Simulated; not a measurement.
# SiPH₃ (quintet): one geometry, many settings, part 2 of 2

Gaussian basis; the settings change from run to run. The steps go on from the part before.

## (9) CASSCF(4,6)/cc-pVDZ

Contents of in.yaml:

```yaml
crystal:
  periodic: [false, false, false]
  atoms:
    - {symbol: Si, position_ang: [-0.115193, 0.000000, 1.136422]}
    - {symbol: P, position_ang: [0.110612, 0.000000, -1.097420]}
    - {symbol: H, position_ang: [0.548626, -1.206414, 1.714912]}
    - {symbol: H, position_ang: [0.548640, 1.206407, 1.714913]}
    - {symbol: H, position_ang: [-1.286574, 0.000008, -1.371929]}
basis:
  gaussian: {orbitals: cc-pVDZ}
magnetization: {spin_polarized: false, initial_magnetization: 4}
correlation: {active_space: {window: {electrons: 4, orbitals: 6}}}
output: {forces: true}
```

On the command line:

```sh
dft run in.yaml --threads 1 --pin off --events-out ev --progress --plain --max-ram 2393MiB
```

Log:

```text
Functional definition: HF
  name "HF"
  cite "Fock, Z. Phys. 61, 126 (1930) doi:10.1007/BF01340294"
  parent pbe
  exchange = exact_x
  correlation = 0
507 factors; integrals over basis functions are off by at most 1.1e-3 eV
mean field evaluation 1: about -17172.3362 eV, gradient 1.1e1 eV
mean field evaluation 2: about -17172.4057 eV, gradient 1.1e1 eV
mean field evaluation 4: about -17173.7248 eV, gradient 1.7e0 eV
mean field evaluation 8: about -17173.8627 eV, gradient 7.9e-1 eV
mean field evaluation 16: about -17173.9849 eV, gradient 1.8e-1 eV
mean field evaluation 32: about -17173.7589 eV, gradient 2.7e0 eV
mean field evaluation 64: about -17173.9870 eV, gradient 1.7e-1 eV
mean field evaluation 96: about -17173.9761 eV, gradient 4.1e-1 eV
mean field evaluation 128: about -17171.1561 eV, gradient 1.3e1 eV
mean field -17174.00083514 eV, -631.1328897354 hartree, gradient 5.7e-6 eV, S^2 6.000000; 9 other end points of the search recorded, 0 dependent functions left out
reference -17174.00083514 eV, -631.1328897354 hartree; 18, 14 occupied and 33, 37 virtual orbitals, 507 factors
state -17174.11675776 eV, -631.1371498133 hartree
the calculation of the forces begins
Total energy: -17174.11675776 eV, -631.1371498133 hartree
Atom 0 at    -0.115193     0.000000     1.136422 Å, force     0.249141    -0.000002     2.054775 eV/Å
Atom 1 at     0.110612     0.000000    -1.097420 Å, force     3.449748    -0.000019    -0.838021 eV/Å
Atom 2 at     0.548626    -1.206414     1.714912 Å, force    -0.204528    -0.019524    -0.252512 eV/Å
Atom 3 at     0.548640     1.206407     1.714913 Å, force    -0.204528     0.019527    -0.252512 eV/Å
Atom 4 at    -1.286574     0.000008    -1.371929 Å, force    -3.289833     0.000019    -0.711730 eV/Å
Dipole moment:     0.199033    -0.000001     0.074352 e Å
```

Wall time 4.3 s (1 thread of Arm Neoverse V2, shared host).

From the report: 15 determinants; active occupations 1.00, 1.00, 1.00, 1.00, 0.00, 0.00.

## (10) NEVPT2(6,7)/6-31G

Edit in.yaml of step 9 so:

```diff
@@ -9,5 +9,5 @@
 basis:
-  gaussian: {orbitals: cc-pVDZ}
+  gaussian: {orbitals: 6-31G, point_charges: [{charge: -1.00, position_ang: [4.215, 0.893, 0.385]}]}
 magnetization: {spin_polarized: false, initial_magnetization: 4}
-correlation: {active_space: {window: {electrons: 4, orbitals: 6}}}
-output: {forces: true}
+correlation: {method: sc_nevpt2, electrons: outside_noble_gas, active_space: {window: {electrons: 6, orbitals: 7}, states: [{multiplicity: 5, weights: [0.5, 1, 1, 1]}], root: 2}}
+scf: {lower_state_search: off}
```

Same command.

Log:

```text
Functional definition: HF
  name "HF"
  cite "Fock, Z. Phys. 61, 126 (1930) doi:10.1007/BF01340294"
  parent pbe
  exchange = exact_x
  correlation = 0
these checks for a lower state are left out or cut short: stability, starts, cluster_reference, orbital_swaps, neighbouring_geometries, increment
686 factors; integrals over basis functions are off by at most 1.1e-7 eV
mean field evaluation 1: about -17170.1838 eV, gradient 1.1e1 eV
mean field evaluation 2: about -17170.1921 eV, gradient 1.1e1 eV
mean field evaluation 4: about -17171.4303 eV, gradient 1.1e0 eV
mean field evaluation 8: about -17171.4622 eV, gradient 1.5e-3 eV
mean field -17171.46275512 eV, -631.0396170151 hartree, gradient 2.6e-6 eV, S^2 6.000000; 0 other end points of the search recorded, 0 dependent functions left out
reference -17171.46275512 eV, -631.0396170151 hartree; 18, 14 occupied and 14, 18 virtual orbitals, 686 factors
state -17171.62206614 eV, -631.0454715870 hartree
state -17170.79908929 eV, -631.0152277459 hartree
state -17169.61827757 eV, -630.9718337155 hartree
state -17168.82277168 eV, -630.9425994133 hartree
state -17171.62206614 eV, -631.0454715870 hartree; corrected -17173.68226594 eV, -631.1211825332 hartree
state -17170.79908929 eV, -631.0152277459 hartree; corrected -17172.79649326 eV, -631.0886309878 hartree
state -17169.61827757 eV, -630.9718337155 hartree; corrected -17171.58599168 eV, -631.0441458753 hartree
state -17168.82277168 eV, -630.9425994133 hartree; corrected -17171.13987553 eV, -631.0277514093 hartree
Total energy: -17171.58599168 eV, -631.0441458753 hartree
Checks for a lower state left out: stability, starts, cluster_reference, orbital_swaps, neighbouring_geometries, increment
```

Run time: 0.97 s. Hardware: 1 thread of Arm Neoverse V2, shared host.

From the report: 147 determinants; active occupations (of the averaged states) 1.67, 1.30, 1.00, 1.00, 0.45, 0.29, 0.29.

## (11) The runs in one table


```
                                                                  level         correlated  functions  energy (eV)  from UCCSDT(Q) (meV)    time
                                                    MRCISD+Q(8,6)/6-31G  outside noble gas         32  -17174.2966                         2.5 s
                                                     MP2 on ROHF/6-31G*  outside noble gas         44  -17176.9934                         1.1 s
                                    NEVPT2(6,8)/STO-3G (relativity set)            valence         21  -17007.9603                         1.6 s
                                                   HF (ROHF)/def2-mTZVP                            53  -17174.1556                         1.8 s
                                                      CCSD on UHF/6-31G            valence         32  -17174.2467                           3 s
                                                     BCCD on ROHF/6-31G  outside noble gas         32  -17174.2440                         1.9 s
                                               CCSDT(Q)/B on UHF/STO-3G  outside noble gas         21  -16978.8559                         9.5 s
                                                    CASSCF(4,6)/cc-pVDZ                            51  -17174.1168                6093.3   4.3 s
NEVPT2(6,7)/6-31G (excited root 2 of an average, beside a point charge)  outside noble gas         32  -17171.5860                        0.97 s
```

## (12) Results

What follows sums up all 2 parts.

| quantity | value |
| --- | --- |
| runs | 9 |
| quickest | NEVPT2(6,7)/6-31G (excited root 2 of an average, beside a point charge), 0.97 s |
| slowest | CCSDT(Q)/B on UHF/STO-3G, 9.5 s |

In words: Total energies in different bases, with other cores or another treatment of relativity can't be set against each other. CCSDT(Q)/B on UHF/STO-3G took 10 times as long as NEVPT2(6,7)/6-31G (excited root 2 of an average, beside a point charge); the jobs differ in more than the method. Hartree-Fock, CASSCF and CASCI lack dynamic correlation by design.
